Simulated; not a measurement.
Computed properties of Na

Na:
```
Na
1.0
   -2.04028     2.04028     2.04028
    2.04028    -2.04028     2.04028
    2.04028     2.04028    -2.04028
Na
1
Cartesian
  0.00000   0.00000   0.00000
```

Space group Im-3m (No. 229), bcc (W type); conventional cell a = 4.081 Å, b = 4.081 Å, c = 4.081 Å, α = 90.00°, β = 90.00°, γ = 90.00°.

Method: the unnamed program at the PBE+D3(BJ) level (PAW). Structure relaxed to zero pressure with the same functional. Other levels are named where they apply.

### Cell and energy

| Item | Value |
|---|---|
| Volume per atom | 33.97 Å³ |
| Density | 1.12 g/cm³ |

### Electronic structure

| Item | Value |
|---|---|
| Electronic character | metallic (no gap) |
| Density of states at the Fermi level | 0.45 states/eV per atom (mean over ±0.08 eV) |

### Mechanics

| Item | Result |
|---|---|
| Bulk modulus (Birch–Murnaghan fit) | 8.9 GPa |
| Pressure derivative B′ | 3.6 |

Measured values beside these (the calculation is for a static lattice, so differences also hold thermal and zero-point effects unless the basis says static lattice):

| quantity | measured | PBE+D3(BJ) | basis and source |
|---|---|---|---|
| a (Å) | 4.214 | 4.081 | static lattice; 0 K; static lattice: zero-point anharmonic expansion removed; as given in Daniel Mejia-Rodriguez, S. B. Trickey, Physical review. B. (2018), arXiv:1807.09216 |
| B₀ (GPa) | 7.9 | 8.9 | static lattice; 0 K; 0 K value with the zero-point phonon effect removed; as given in Daniel Mejia-Rodriguez, S. B. Trickey, Physical review. B. (2018), arXiv:1807.09216 |

The PBE+D3(BJ) relaxation kept the symmetry of its start. The pairwise dispersion correction was not fitted to metals.

Potentials: the later of the program's two PAW sets.
